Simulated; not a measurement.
# C₇H₈: a spread of methods and bases, part 2 of 2

Gaussian basis; the settings change from run to run. The steps go on from the part before.

**7. r2SCANh/cc-pVTZ**

Options: charge -1, multiplicity 2, atoms shaken by 0.08 Å.

Input file in.yaml:

```yaml
crystal:
  periodic: [false, false, false]
  atoms:
    - {symbol: C, position_ang: [-0.238803, -1.889020, 0.224725]}
    - {symbol: C, position_ang: [-0.470912, -0.868010, 1.044851]}
    - {symbol: C, position_ang: [-0.108483, 0.195267, 0.140552]}
    - {symbol: C, position_ang: [0.361549, -0.373644, -1.295521]}
    - {symbol: C, position_ang: [0.119398, -1.527669, -1.195945]}
    - {symbol: C, position_ang: [0.882403, 1.569795, 0.650828]}
    - {symbol: C, position_ang: [-0.532559, 1.744854, 0.201548]}
    - {symbol: H, position_ang: [-0.589766, -2.867413, 0.503909]}
    - {symbol: H, position_ang: [-0.785315, -0.755391, 1.759623]}
    - {symbol: H, position_ang: [0.641001, 0.252030, -1.924314]}
    - {symbol: H, position_ang: [0.273190, -2.239134, -1.859898]}
    - {symbol: H, position_ang: [1.643530, 1.886164, 0.048125]}
    - {symbol: H, position_ang: [1.069371, 1.382501, 1.756013]}
    - {symbol: H, position_ang: [-1.315526, 1.727717, 0.960147]}
    - {symbol: H, position_ang: [-0.797793, 2.221688, -0.830538]}
basis:
  gaussian: {orbitals: cc-pVTZ}
total_charge: -1
magnetization: {spin_polarized: true, initial_magnetization: 1}
hamiltonian: {xc: {name: r2SCANh}}
```

On the command line:

```bash
dft run in.yaml --threads 2 --pin off --events-out ev --progress --plain --max-ram 32768MiB --backend cuda --devices 0, --max-vram 18GiB
```

The log of the run, shortened:

```text
Functional definition: r2SCANh
  name "r2SCANh"
  cite "Bursch, Neugebauer, Ehlert & Grimme, J. Chem. Phys. 156, 134105 (2022) doi:10.1063/5.0086040"
  cite "Furness, Kaplan, Ning, Perdew & Sun, J. Phys. Chem. Lett. 11, 8208 (2020) doi:10.1021/acs.jpclett.0c02405"
  cite "Furness, Kaplan, Ning, Perdew & Sun, J. Phys. Chem. Lett. 11, 9248 (2020) doi:10.1021/acs.jpclett.0c03077"
  parent r2scan
[...]
1628 factors; their error is unknown
[...]
mean field -7377.73703595 eV, -271.1268352613 hartree, gradient 6.4e-5 eV, S^2 0.761614; 1 other end points of the search recorded, 0 dependent functions left out
reference -7377.73704970 eV, -271.1268357666 hartree; 26, 25 occupied and 296, 297 virtual orbitals, 1628 factors
Total energy: -7377.73704970 eV, -271.1268357666 hartree
```

It took 8.5 s on 1 × H100 (card shared with other runs) with 2 threads of AMD EPYC 7R13, shared host; peak host memory 0.94 GiB.

⟨S²⟩ 0.762.

**8. BHLYP/pcseg-2**

This run has D4 dispersion, high accuracy.

Input file in.yaml:

```yaml
crystal:
  periodic: [false, false, false]
  atoms:
    - {symbol: C, position_ang: [-0.374058, -1.973951, 0.142546]}
    - {symbol: C, position_ang: [-0.442851, -0.858125, 0.892948]}
    - {symbol: C, position_ang: [0.018637, 0.274220, 0.078989]}
    - {symbol: C, position_ang: [0.364048, -0.302253, -1.227178]}
    - {symbol: C, position_ang: [0.129258, -1.627222, -1.179900]}
    - {symbol: C, position_ang: [0.796121, 1.436557, 0.679644]}
    - {symbol: C, position_ang: [-0.585347, 1.664684, 0.213686]}
    - {symbol: H, position_ang: [-0.645441, -2.972567, 0.458107]}
    - {symbol: H, position_ang: [-0.775251, -0.775597, 1.918943]}
    - {symbol: H, position_ang: [0.740975, 0.268901, -2.064838]}
    - {symbol: H, position_ang: [0.284788, -2.331726, -1.986093]}
    - {symbol: H, position_ang: [1.615664, 1.821937, 0.087203]}
    - {symbol: H, position_ang: [0.985064, 1.387515, 1.744092]}
    - {symbol: H, position_ang: [-1.371090, 1.776600, 0.949376]}
    - {symbol: H, position_ang: [-0.740497, 2.211026, -0.707507]}
basis:
  gaussian: {orbitals: pcseg-2}
hamiltonian: {xc: {name: BHLYP}, dispersion: d4}
accuracy: high
```

Same command.

The log of the run:

```text
Functional definition: BHLYP
  name "BHLYP"
  cite "Becke, J. Chem. Phys. 98, 1372 (1993) doi:10.1063/1.464304"
  cite "Becke, Phys. Rev. A 38, 3098 (1988) doi:10.1103/PhysRevA.38.3098"
  cite "Lee, Yang & Parr, Phys. Rev. B 37, 785 (1988) doi:10.1103/PhysRevB.37.785"
  parameter a = 0.5
  exchange = (1 - a)*b88_x + a*exact_x
  correlation = lyp_c
5971 factors; integrals over basis functions are off by at most 2.7e-8 eV
mean field evaluation 1: about -7375.9193 eV, gradient 6.1e1 eV
mean field evaluation 2: about -7377.2670 eV, gradient 5.7e1 eV
mean field evaluation 4: about -7385.2264 eV, gradient 3.7e0 eV
mean field evaluation 8: about -7385.4750 eV, gradient 1.9e-1 eV
mean field evaluation 16: about -7385.4751 eV, gradient 2.8e-5 eV
mean field -7385.47511540 eV, -271.4112044360 hartree, gradient 4.6e-8 eV, S^2 0.000000; 0 other end points of the search recorded, 0 dependent functions left out
reference -7385.47515135 eV, -271.4112057572 hartree; 25, 25 occupied and 297, 297 virtual orbitals, 5971 factors
Total energy: -7385.89496496 eV, -271.4266336230 hartree
```

It took 12 s on 1 × H100 (card shared with other runs) with 2 threads of AMD EPYC 7R13, shared host; peak host memory 1.4 GiB.

**9. rPW86-PBE/x2c-TZVPPall**

Options: unrestricted orbitals, D3(BJ) dispersion.

in.yaml: that of step 8 with these lines changed.

```diff
@@ -19,4 +19,5 @@
 basis:
-  gaussian: {orbitals: pcseg-2}
-hamiltonian: {xc: {name: BHLYP}, dispersion: d4}
-accuracy: high
+  gaussian: {orbitals: x2c-TZVPPall}
+magnetization: {spin_polarized: true, initial_magnetization: 0}
+hamiltonian: {xc: {name: rPW86-PBE}, dispersion: d3bj}
+output: {forces: true}
```

The command is unchanged.

The log of the run, shortened:

```text
Functional definition: rPW86-PBE
  name "rPW86-PBE"
  cite "Murray, Lee & Langreth, J. Chem. Theory Comput. 5, 2754 (2009) doi:10.1021/ct900365q"
  cite "Perdew, Burke & Ernzerhof, Phys. Rev. Lett. 77, 3865 (1996) doi:10.1103/PhysRevLett.77.3865"
  parent pbe
[...]
1732 factors; their error is unknown
[...]
mean field -7410.45882369 eV, -272.3293387812 hartree, gradient 3.2e-5 eV, S^2 0.000000; 0 other end points of the search recorded, 0 dependent functions left out
[...]
reference -7410.45894564 eV, -272.3293432626 hartree; 25, 25 occupied and 304, 304 virtual orbitals, 1732 factors
Total energy: -7410.83735575 eV, -272.3432495777 hartree
Relativity: scalar
Atom 0 at    -0.374058    -1.973951     0.142546 Å, force    -0.059145    -0.556930    -0.097266 eV/Å
Atom 1 at    -0.442851    -0.858125     0.892948 Å, force    -0.130790     0.211636     0.490240 eV/Å
[...]
Atom 5 at     0.796121     1.436557     0.679644 Å, force     0.355076     0.216573     0.191953 eV/Å
Atom 6 at    -0.585347     1.664684     0.213686 Å, force    -0.318025     0.327488    -0.035198 eV/Å
Atom 7 at    -0.645441    -2.972567     0.458107 Å, force    -0.023281    -0.096902     0.021821 eV/Å
Atom 8 at    -0.775251    -0.775597     1.918943 Å, force    -0.028447     0.020468     0.094153 eV/Å
Atom 9 at     0.740975     0.268901    -2.064838 Å, force     0.033983     0.063525    -0.070049 eV/Å
Atom 10 at     0.284788    -2.331726    -1.986093 Å, force     0.011947    -0.072668    -0.070575 eV/Å
Atom 11 at     1.615664     1.821937     0.087203 Å, force     0.083721     0.037718    -0.033591 eV/Å
Atom 12 at     0.985064     1.387515     1.744092 Å, force     0.036492     0.005164     0.090585 eV/Å
Atom 13 at    -1.371090     1.776600     0.949376 Å, force    -0.079467     0.024225     0.051459 eV/Å
Atom 14 at    -0.740497     2.211026    -0.707507 Å, force    -0.032212     0.056758    -0.072724 eV/Å
Dipole moment:     0.015801     0.232551     0.066985 e Å
```

Wall time 11 s (1 × H100 (card shared with other runs) with 2 threads of AMD EPYC 7R13, shared host); peak host memory 1 GiB.

Largest force 0.568 eV/Å, dipole 1.16 D, ⟨S²⟩ 0.000.

**10. PBE0/6-31++G****

Options: density fitting with cc-pVTZ-jkfit, finite nuclei.

in.yaml: that of step 9 with these lines changed.

```diff
@@ -19,5 +19,4 @@
 basis:
-  gaussian: {orbitals: x2c-TZVPPall}
-magnetization: {spin_polarized: true, initial_magnetization: 0}
-hamiltonian: {xc: {name: rPW86-PBE}, dispersion: d3bj}
+  gaussian: {orbitals: "6-31++G**", fitting: {mean_field: cc-pVTZ-jkfit}, nuclear_model: gaussian}
+hamiltonian: {xc: {name: PBE0}}
 output: {forces: true}
```

On the command line:

```bash
dft run in.yaml --threads 2 --pin off --events-out ev --progress --plain --max-ram 32768MiB --backend cpu
```

The log of the run, shortened:

```text
Functional definition: PBE0
  name "PBE0"
  cite "Adamo & Barone, J. Chem. Phys. 110, 6158 (1999) doi:10.1063/1.478522"
  cite "Perdew, Burke & Ernzerhof, Phys. Rev. Lett. 77, 3865 (1996) doi:10.1103/PhysRevLett.77.3865"
  parent pbe
[...]
793 factors; integrals over basis functions are off by at most 1.5e-1 eV
[...]
mean field -7379.35474417 eV, -271.1862849419 hartree, gradient 2.0e-5 eV, S^2 0.000000; 0 other end points of the search recorded, 0 dependent functions left out
[...]
reference -7379.35482397 eV, -271.1862878746 hartree; 25, 25 occupied and 156, 156 virtual orbitals, 793 factors
Total energy: -7379.35482397 eV, -271.1862878746 hartree
Atom 0 at    -0.374058    -1.973951     0.142546 Å, force    -0.016965    -0.315373    -0.104050 eV/Å
Atom 1 at    -0.442851    -0.858125     0.892948 Å, force    -0.055681     0.171454     0.247823 eV/Å
[...]
Atom 5 at     0.796121     1.436557     0.679644 Å, force     0.105284     0.046738     0.052358 eV/Å
Atom 6 at    -0.585347     1.664684     0.213686 Å, force    -0.096606     0.079835    -0.015862 eV/Å
Atom 7 at    -0.645441    -2.972567     0.458107 Å, force    -0.021678    -0.088867     0.021017 eV/Å
Atom 8 at    -0.775251    -0.775597     1.918943 Å, force    -0.029713     0.010577     0.093055 eV/Å
Atom 9 at     0.740975     0.268901    -2.064838 Å, force     0.033951     0.054488    -0.074405 eV/Å
Atom 10 at     0.284788    -2.331726    -1.986093 Å, force     0.011346    -0.066155    -0.065575 eV/Å
Atom 11 at     1.615664     1.821937     0.087203 Å, force     0.092594     0.045625    -0.049512 eV/Å
Atom 12 at     0.985064     1.387515     1.744092 Å, force     0.031961     0.003837     0.109884 eV/Å
Atom 13 at    -1.371090     1.776600     0.949376 Å, force    -0.087848     0.023528     0.069459 eV/Å
Atom 14 at    -0.740497     2.211026    -0.707507 Å, force    -0.027188     0.065295    -0.089946 eV/Å
Dipole moment:     0.015837     0.233084     0.067140 e Å
```

Run time: 4.7 s. Hardware: 2 threads of AMD EPYC 7R13, shared host; peak memory 0.34 GiB.

Largest force 0.333 eV/Å, dipole 1.17 D.

**11. All runs side by side**

```csv
level,charge,multiplicity,geometry,functions,energy (eV),time
revPBE0/pcseg-2,0,1,relaxed,322,-7387.184,4.3 s
SVWN5/aug-cc-pVTZ,0,1,relaxed,506,-7321.983,7 s
r2SCAN50/cc-pVTZ-DK,0,1,relaxed,322,-7387.384,18 s
CAM-B3LYP/def2-SVPD,0,1,shaken,204,-7373.643,7 s
r2SCANh/STO-3G,1,2,relaxed,43,-7287.271,1.5 s
r2SCANh/cc-pVTZ,-1,2,shaken,322,-7377.737,8.5 s
BHLYP/pcseg-2,0,1,relaxed,322,-7385.895,12 s
rPW86-PBE/x2c-TZVPPall,0,1,relaxed,329,-7410.837,11 s
PBE0/6-31++G**,0,1,relaxed,181,-7379.355,4.7 s
```

**12. Summary of results**

The summary covers parts 1 to 2.

| quantity | value |
| --- | --- |
| runs | 9 |
| quickest | r2SCANh/STO-3G, 1.5 s |
| slowest | r2SCAN50/cc-pVTZ-DK, 18 s |
| spread of total energies, same state and geometry | 88.9 eV |
| dipole, same state and geometry | 1.14 to 1.22 D |

**Reading.** Run time spans a factor of 11, from r2SCANh/STO-3G to r2SCAN50/cc-pVTZ-DK. The jobs differ in tasks and options as well as level. Total energies at one charge and spin differ by 89 eV between levels, so only differences within one level mean anything. At the PBE0-D4/def2-TZVP geometry and in the same state, runs without warnings or point charges leave forces up to 0.57 eV/Å (rPW86-PBE/x2c-TZVPPall). At that geometry and state the dipole changes by 6 % between the lowest and highest value.
